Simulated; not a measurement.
# Al2H (doublet): PBE, BLYP, r2SCAN, B97M-V, PBE0, B3LYP, wB97M-V, B2PLYP over vertical spin and charge gaps, def2-QZVPP

How well do these functionals follow the top wave-function level for Al2H (doublet) over vertical spin and charge gaps?

The runs use an electronic-structure code, Gaussian basis; def2-QZVPP, all electrons in the functionals, frozen cores in the correlation of double hybrids and RPA.

To be run: PBE, BLYP, r2SCAN, B97M-V, PBE0, B3LYP, wB97M-V, B2PLYP, at charge 0, doublet; charge 0, quartet; charge 1, singlet; charge 1, triplet.

2 further runs of the same task are left out: 2 set aside as unsound or not needed.

## 1. What is computed

The geometry is a PBE0/def2-TZVP stationary point (not a proven minimum).

3 atoms, charge 0, spin multiplicity 2.

Atoms are counted from 1 here; the program's logs count them from 0.

Bond lengths: Al1–Al2 2.677 Å, Al1–H3 1.619 Å. Angles: Al2–Al1–H3 180.0°.

No dispersion term is added; B97M-V, wB97M-V hold VV10 nonlocal correlation. B3LYP takes the VWN-RPA correlation.

The geometry shown and the zero of energy belong to the point charge 0, doublet. The yardstick, UCCSD(T), and other wave-function levels (R restricted, U unrestricted, valence and pair active spaces) come from earlier runs.

## 2. PBE, charge 0, doublet

Contents of in.yaml:

```yaml
crystal:
  periodic: [false, false, false]
  atoms:
    - {symbol: Al, position_ang: [0.000000, 0.000000, 0.352569]}
    - {symbol: Al, position_ang: [0.000000, 0.000000, -2.324369]}
    - {symbol: H, position_ang: [0.000000, 0.000000, 1.971799]}
basis:
  gaussian: {orbitals: "def2-QZVPP.json"}
magnetization: {spin_polarized: true, initial_magnetization: 1}
hamiltonian: {xc: {name: PBE}}
output: {orbitals: {seedname: orbitals}}
```

Launch:

```sh
$ dft run in.yaml --threads 2 --pin off --events-out ev --progress --plain --max-ram 24576MiB --backend cuda --devices 0, --max-vram 18GiB
```

Standard output, cut to the lines that bear on the results:

```text
Functional definition: PBE
  name "PBE"
  cite "Perdew, Burke & Ernzerhof, Phys. Rev. Lett. 77, 3865 (1996) doi:10.1103/PhysRevLett.77.3865"
  parent pbe
[...]
758 factors; their error is unknown
[...]
mean field -13200.97140049 eV, -485.1267510280 hartree, gradient 4.5e-6 eV, S^2 0.757456; 9 other end points of the search recorded, 0 dependent functions left out
reference -13200.97144734 eV, -485.1267527498 hartree; 14, 13 occupied and 156, 157 virtual orbitals, 758 factors
Total energy: -13200.97144734 eV, -485.1267527498 hartree
```

Run time: 5.5 s. Hardware: 1 × H100 (card shared with other runs) with 2 threads of AMD EPYC 7R13, shared host; peak host memory 0.79 GiB.

From the report: ⟨S²⟩ of the determinant 0.757 (pure doublet: 0.75).

## 3. PBE, charge 0, quartet

in.yaml: that of step 2 with these lines changed.

```diff
@@ -8,3 +8,3 @@
   gaussian: {orbitals: "def2-QZVPP.json"}
-magnetization: {spin_polarized: true, initial_magnetization: 1}
+magnetization: {spin_polarized: true, initial_magnetization: 3}
 hamiltonian: {xc: {name: PBE}}
```

Launched as before.

Standard output, cut to the lines that bear on the results:

```text
Functional definition: PBE
  name "PBE"
  cite "Perdew, Burke & Ernzerhof, Phys. Rev. Lett. 77, 3865 (1996) doi:10.1103/PhysRevLett.77.3865"
  parent pbe
[...]
758 factors; their error is unknown
[...]
mean field -13200.22138085 eV, -485.0991883148 hartree, gradient 2.2e-5 eV, S^2 3.753667; 0 other end points of the search recorded, 0 dependent functions left out
reference -13200.22143153 eV, -485.0991901771 hartree; 15, 12 occupied and 155, 158 virtual orbitals, 758 factors
Total energy: -13200.22143153 eV, -485.0991901771 hartree
```

Wall time 4.4 s (1 × H100 (card shared with other runs) with 2 threads of AMD EPYC 7R13, shared host); peak host memory 0.77 GiB.

From the report: ⟨S²⟩ of the determinant 3.754 (pure quartet: 3.75).

From charge 0, doublet: +0.750 eV.

## 4. PBE, charge 1, singlet

in.yaml: that of step 3 with these lines changed.

```diff
@@ -8,3 +8,4 @@
   gaussian: {orbitals: "def2-QZVPP.json"}
-magnetization: {spin_polarized: true, initial_magnetization: 3}
+total_charge: 1
+magnetization: {spin_polarized: true, initial_magnetization: 0}
 hamiltonian: {xc: {name: PBE}}
```

Same command.

Standard output, cut to the lines that bear on the results:

```text
Functional definition: PBE
  name "PBE"
  cite "Perdew, Burke & Ernzerhof, Phys. Rev. Lett. 77, 3865 (1996) doi:10.1103/PhysRevLett.77.3865"
  parent pbe
[...]
758 factors; their error is unknown
[...]
mean field -13194.60099822 eV, -484.8926430626 hartree, gradient 1.3e-5 eV, S^2 0.000000; 10 other end points of the search recorded, 0 dependent functions left out
reference -13194.60104253 eV, -484.8926446911 hartree; 13, 13 occupied and 157, 157 virtual orbitals, 758 factors
Total energy: -13194.60104253 eV, -484.8926446911 hartree
```

Run time: 4 s. Hardware: 1 × H100 (card shared with other runs) with 2 threads of AMD EPYC 7R13, shared host; peak host memory 0.8 GiB.

From the report: ⟨S²⟩ of the determinant 0.000 (pure singlet: 0.00).

From charge 0, doublet: +6.370 eV.

## 5. PBE, charge 1, triplet

in.yaml: that of step 4 with these lines changed.

```diff
@@ -9,3 +9,3 @@
 total_charge: 1
-magnetization: {spin_polarized: true, initial_magnetization: 0}
+magnetization: {spin_polarized: true, initial_magnetization: 2}
 hamiltonian: {xc: {name: PBE}}
```

The command is unchanged.

Standard output, cut to the lines that bear on the results:

```text
Functional definition: PBE
  name "PBE"
  cite "Perdew, Burke & Ernzerhof, Phys. Rev. Lett. 77, 3865 (1996) doi:10.1103/PhysRevLett.77.3865"
  parent pbe
[...]
758 factors; their error is unknown
[...]
mean field -13193.59464241 eV, -484.8556601689 hartree, gradient 3.8e-5 eV, S^2 2.006127; 1 other end points of the search recorded, 0 dependent functions left out
reference -13193.59469544 eV, -484.8556621177 hartree; 14, 12 occupied and 156, 158 virtual orbitals, 758 factors
Total energy: -13193.59469544 eV, -484.8556621177 hartree
```

Wall time 7 s (1 × H100 (card shared with other runs) with 2 threads of AMD EPYC 7R13, shared host); peak host memory 0.78 GiB.

From the report: ⟨S²⟩ of the determinant 2.006 (pure triplet: 2.00).

From charge 0, doublet: +7.377 eV.

## 6. BLYP, charge 0, doublet

in.yaml: that of step 5 with these lines changed.

```diff
@@ -8,5 +8,3 @@
   gaussian: {orbitals: "def2-QZVPP.json"}
-total_charge: 1
-magnetization: {spin_polarized: true, initial_magnetization: 2}
-hamiltonian: {xc: {name: PBE}}
-output: {orbitals: {seedname: orbitals}}
+magnetization: {spin_polarized: true, initial_magnetization: 1}
+hamiltonian: {xc: {name: BLYP}}
```

The command is unchanged.

Standard output, cut to the lines that bear on the results:

```text
Functional definition: BLYP
  name "BLYP"
  cite "Becke, Phys. Rev. A 38, 3098 (1988) doi:10.1103/PhysRevA.38.3098"
  cite "Lee, Yang & Parr, Phys. Rev. B 37, 785 (1988) doi:10.1103/PhysRevB.37.785"
[...]
758 factors; their error is unknown
[...]
mean field -13208.75584607 eV, -485.4128241268 hartree, gradient 2.8e-5 eV, S^2 0.754546; 6 other end points of the search recorded, 0 dependent functions left out
reference -13208.75613536 eV, -485.4128347579 hartree; 14, 13 occupied and 156, 157 virtual orbitals, 758 factors
Total energy: -13208.75613536 eV, -485.4128347579 hartree
```

Run time: 5.5 s. Hardware: 1 × H100 (card shared with other runs) with 2 threads of AMD EPYC 7R13, shared host; peak host memory 0.79 GiB.

From the report: ⟨S²⟩ of the determinant 0.755 (pure doublet: 0.75).

## 7. BLYP, charge 0, quartet

in.yaml: that of step 6 with these lines changed.

```diff
@@ -8,3 +8,3 @@
   gaussian: {orbitals: "def2-QZVPP.json"}
-magnetization: {spin_polarized: true, initial_magnetization: 1}
+magnetization: {spin_polarized: true, initial_magnetization: 3}
 hamiltonian: {xc: {name: BLYP}}
```

The command is unchanged.

Standard output, cut to the lines that bear on the results:

```text
Functional definition: BLYP
  name "BLYP"
  cite "Becke, Phys. Rev. A 38, 3098 (1988) doi:10.1103/PhysRevA.38.3098"
  cite "Lee, Yang & Parr, Phys. Rev. B 37, 785 (1988) doi:10.1103/PhysRevB.37.785"
[...]
758 factors; their error is unknown
[...]
mean field -13207.74537794 eV, -485.3756901078 hartree, gradient 6.2e-5 eV, S^2 3.752510; 0 other end points of the search recorded, 0 dependent functions left out
reference -13207.74566067 eV, -485.3757004982 hartree; 15, 12 occupied and 155, 158 virtual orbitals, 758 factors
Total energy: -13207.74566067 eV, -485.3757004982 hartree
```

Run time: 6 s. Hardware: 1 × H100 (card shared with other runs) with 2 threads of AMD EPYC 7R13, shared host; peak host memory 0.78 GiB.

From the report: ⟨S²⟩ of the determinant 3.753 (pure quartet: 3.75).

From charge 0, doublet: +1.010 eV.

## 8. BLYP, charge 1, singlet

in.yaml: that of step 7 with these lines changed.

```diff
@@ -8,3 +8,4 @@
   gaussian: {orbitals: "def2-QZVPP.json"}
-magnetization: {spin_polarized: true, initial_magnetization: 3}
+total_charge: 1
+magnetization: {spin_polarized: true, initial_magnetization: 0}
 hamiltonian: {xc: {name: BLYP}}
```

The command is unchanged.

Standard output, cut to the lines that bear on the results:

```text
Functional definition: BLYP
  name "BLYP"
  cite "Becke, Phys. Rev. A 38, 3098 (1988) doi:10.1103/PhysRevA.38.3098"
  cite "Lee, Yang & Parr, Phys. Rev. B 37, 785 (1988) doi:10.1103/PhysRevB.37.785"
[...]
758 factors; their error is unknown
[...]
mean field -13202.64623266 eV, -485.1882999753 hartree, gradient 1.1e-5 eV, S^2 0.000000; 1 other end points of the search recorded, 0 dependent functions left out
reference -13202.64654405 eV, -485.1883114187 hartree; 13, 13 occupied and 157, 157 virtual orbitals, 758 factors
Total energy: -13202.64654405 eV, -485.1883114187 hartree
```

It took 3.5 s on 1 × H100 (card shared with other runs) with 2 threads of AMD EPYC 7R13, shared host; peak host memory 0.78 GiB.

From the report: ⟨S²⟩ of the determinant 0.000 (pure singlet: 0.00).

From charge 0, doublet: +6.110 eV.

## 9. BLYP, charge 1, triplet

in.yaml: that of step 8 with these lines changed.

```diff
@@ -9,3 +9,3 @@
 total_charge: 1
-magnetization: {spin_polarized: true, initial_magnetization: 0}
+magnetization: {spin_polarized: true, initial_magnetization: 2}
 hamiltonian: {xc: {name: BLYP}}
```

The command is unchanged.

Standard output, cut to the lines that bear on the results:

```text
Functional definition: BLYP
  name "BLYP"
  cite "Becke, Phys. Rev. A 38, 3098 (1988) doi:10.1103/PhysRevA.38.3098"
  cite "Lee, Yang & Parr, Phys. Rev. B 37, 785 (1988) doi:10.1103/PhysRevB.37.785"
[...]
758 factors; their error is unknown
[...]
mean field -13201.44153033 eV, -485.1440279810 hartree, gradient 5.8e-5 eV, S^2 2.005157; 1 other end points of the search recorded, 0 dependent functions left out
reference -13201.44183610 eV, -485.1440392181 hartree; 14, 12 occupied and 156, 158 virtual orbitals, 758 factors
Total energy: -13201.44183610 eV, -485.1440392181 hartree
```

It took 3.9 s on 1 × H100 (card shared with other runs) with 2 threads of AMD EPYC 7R13, shared host; peak host memory 0.77 GiB.

From the report: ⟨S²⟩ of the determinant 2.005 (pure triplet: 2.00).

From charge 0, doublet: +7.314 eV.

## 10. r2SCAN, charge 0, doublet

in.yaml: that of step 9 with these lines changed.

```diff
@@ -8,4 +8,3 @@
   gaussian: {orbitals: "def2-QZVPP.json"}
-total_charge: 1
-magnetization: {spin_polarized: true, initial_magnetization: 2}
-hamiltonian: {xc: {name: BLYP}}
+magnetization: {spin_polarized: true, initial_magnetization: 1}
+hamiltonian: {xc: {name: r2SCAN}}
```

Launched as before.

Standard output, cut to the lines that bear on the results:

```text
Functional definition: r2SCAN
  name "r2SCAN"
  cite "Furness, Kaplan, Ning, Perdew & Sun, J. Phys. Chem. Lett. 11, 8208 (2020) doi:10.1021/acs.jpclett.0c02405"
  cite "Furness, Kaplan, Ning, Perdew & Sun, J. Phys. Chem. Lett. 11, 9248 (2020) doi:10.1021/acs.jpclett.0c03077"
  parent r2scan
[...]
758 factors; their error is unknown
[...]
mean field -13206.63833162 eV, -485.3350069060 hartree, gradient 2.2e-5 eV, S^2 0.985241; 11 other end points of the search recorded, 0 dependent functions left out
reference -13206.63835807 eV, -485.3350078782 hartree; 14, 13 occupied and 156, 157 virtual orbitals, 758 factors
Total energy: -13206.63835807 eV, -485.3350078782 hartree
```

Run time: 9.5 s. Hardware: 1 × H100 (card shared with other runs) with 2 threads of AMD EPYC 7R13, shared host; peak host memory 0.83 GiB.

From the report: ⟨S²⟩ of the determinant 0.985 (pure doublet: 0.75).

## 11. r2SCAN, charge 0, quartet

in.yaml: that of step 10 with these lines changed.

```diff
@@ -8,3 +8,3 @@
   gaussian: {orbitals: "def2-QZVPP.json"}
-magnetization: {spin_polarized: true, initial_magnetization: 1}
+magnetization: {spin_polarized: true, initial_magnetization: 3}
 hamiltonian: {xc: {name: r2SCAN}}
```

Launched as before.

Standard output, cut to the lines that bear on the results:

```text
Functional definition: r2SCAN
  name "r2SCAN"
  cite "Furness, Kaplan, Ning, Perdew & Sun, J. Phys. Chem. Lett. 11, 8208 (2020) doi:10.1021/acs.jpclett.0c02405"
  cite "Furness, Kaplan, Ning, Perdew & Sun, J. Phys. Chem. Lett. 11, 9248 (2020) doi:10.1021/acs.jpclett.0c03077"
  parent r2scan
[...]
758 factors; their error is unknown
[...]
mean field -13206.07596982 eV, -485.3143404910 hartree, gradient 5.6e-5 eV, S^2 3.762489; 0 other end points of the search recorded, 0 dependent functions left out
reference -13206.07599764 eV, -485.3143415135 hartree; 15, 12 occupied and 155, 158 virtual orbitals, 758 factors
Total energy: -13206.07599764 eV, -485.3143415135 hartree
```

Run time: 7 s. Hardware: 1 × H100 (card shared with other runs) with 2 threads of AMD EPYC 7R13, shared host; peak host memory 0.8 GiB.

From the report: ⟨S²⟩ of the determinant 3.762 (pure quartet: 3.75).

From charge 0, doublet: +0.562 eV.

## 12. r2SCAN, charge 1, singlet

in.yaml: that of step 11 with these lines changed.

```diff
@@ -8,3 +8,4 @@
   gaussian: {orbitals: "def2-QZVPP.json"}
-magnetization: {spin_polarized: true, initial_magnetization: 3}
+total_charge: 1
+magnetization: {spin_polarized: true, initial_magnetization: 0}
 hamiltonian: {xc: {name: r2SCAN}}
```

Same command.

Standard output, cut to the lines that bear on the results:

```text
Functional definition: r2SCAN
  name "r2SCAN"
  cite "Furness, Kaplan, Ning, Perdew & Sun, J. Phys. Chem. Lett. 11, 8208 (2020) doi:10.1021/acs.jpclett.0c02405"
  cite "Furness, Kaplan, Ning, Perdew & Sun, J. Phys. Chem. Lett. 11, 9248 (2020) doi:10.1021/acs.jpclett.0c03077"
  parent r2scan
[...]
758 factors; their error is unknown
[...]
mean field -13200.13162647 eV, -485.0958899021 hartree, gradient 1.4e-5 eV, S^2 0.231215; 11 other end points of the search recorded, 0 dependent functions left out
reference -13200.13164480 eV, -485.0958905758 hartree; 13, 13 occupied and 157, 157 virtual orbitals, 758 factors
Total energy: -13200.13164480 eV, -485.0958905758 hartree
```

Run time: 9 s. Hardware: 1 × H100 (card shared with other runs) with 2 threads of AMD EPYC 7R13, shared host; peak host memory 0.83 GiB.

From the report: ⟨S²⟩ of the determinant 0.231 (pure singlet: 0.00).

From charge 0, doublet: +6.507 eV.

## 13. r2SCAN, charge 1, triplet

in.yaml: that of step 12 with these lines changed.

```diff
@@ -9,3 +9,3 @@
 total_charge: 1
-magnetization: {spin_polarized: true, initial_magnetization: 0}
+magnetization: {spin_polarized: true, initial_magnetization: 2}
 hamiltonian: {xc: {name: r2SCAN}}
```

Same command.

Standard output, cut to the lines that bear on the results:

```text
Functional definition: r2SCAN
  name "r2SCAN"
  cite "Furness, Kaplan, Ning, Perdew & Sun, J. Phys. Chem. Lett. 11, 8208 (2020) doi:10.1021/acs.jpclett.0c02405"
  cite "Furness, Kaplan, Ning, Perdew & Sun, J. Phys. Chem. Lett. 11, 9248 (2020) doi:10.1021/acs.jpclett.0c03077"
  parent r2scan
[...]
758 factors; their error is unknown
[...]
mean field -13199.37999629 eV, -485.0682680024 hartree, gradient 7.1e-5 eV, S^2 2.018070; 1 other end points of the search recorded, 0 dependent functions left out
reference -13199.38001827 eV, -485.0682688104 hartree; 14, 12 occupied and 156, 158 virtual orbitals, 758 factors
Total energy: -13199.38001827 eV, -485.0682688104 hartree
```

Run time: 5.5 s. Hardware: 1 × H100 (card shared with other runs) with 2 threads of AMD EPYC 7R13, shared host; peak host memory 0.81 GiB.

From the report: ⟨S²⟩ of the determinant 2.018 (pure triplet: 2.00).

From charge 0, doublet: +7.258 eV.

(Continued in part 2 of 3.)
